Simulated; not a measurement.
Property card for RbCl

RbCl (rock salt, Fm-3m), a = b = c = 6.659 Å, α = β = γ = 90.00°; the cell used has 2 atoms.

Space group Fm-3m (No. 225), rock salt; conventional cell a = 6.659 Å, b = 6.659 Å, c = 6.659 Å, α = 90.00°, β = 90.00°, γ = 90.00°.

Method: the unnamed program at the HSE06 level (PAW). Structure relaxed to zero pressure with the same functional. Other levels are named where they apply.

Cell and energy:

```
Item                 Result
---------------  ----------
Volume per atom    36.91 Å³
Density          2.72 g/cm³
```

Electronic structure:

```
Property                                                                              Result
----------------------------  --------------------------------------------------------------
Band gap                                                                    6.18 eV (direct)
Valence-band maximum                                                                    at Γ
Conduction-band minimum                                                                 at Γ
Gap with spin–orbit coupling  6.13 eV (at the special points and the edges found without it)
```

Mechanics:

```
Quantity                              Result
----------------------------------  --------
Bulk modulus (Birch–Murnaghan fit)  15.0 GPa
Pressure derivative B′                   5.0
```

Charges:

```
Property                      Value
-------------  --------------------
Bader charges  Rb +0.86, Cl -0.86 e
```

Measured values beside these (the calculation is for a static lattice, so differences also hold thermal and zero-point effects unless the basis says static lattice):

```tsv
quantity	measured	HSE06	basis and source
gap (eV)	8.50	6.18 (6.13 with spin–orbit coupling)	temperature not stated; as given in arXiv:cond-mat/9809176
a (Å)	6.532	6.659	0 K or low temperature; as given in Klaus Doll, Hermann Stoll, Physical review. B, Condensed matter (1998), arXiv:cond-mat/9801031
B₀ (GPa)	18.7	15.0	0 K or low temperature; 4 K; as given in Klaus Doll, Hermann Stoll, Physical review. B, Condensed matter (1998), arXiv:cond-mat/9801031
```

The HSE06 relaxation kept the symmetry of its start. The hybrid was solved on a coarse mesh, the path and, where they were found, the r²SCAN edge points; its band edges are the extreme levels among these. Scalar-relativistic: spin–orbit coupling is off unless named, which matters more the heavier the elements.

Potentials: the later of the program's two PAW sets.
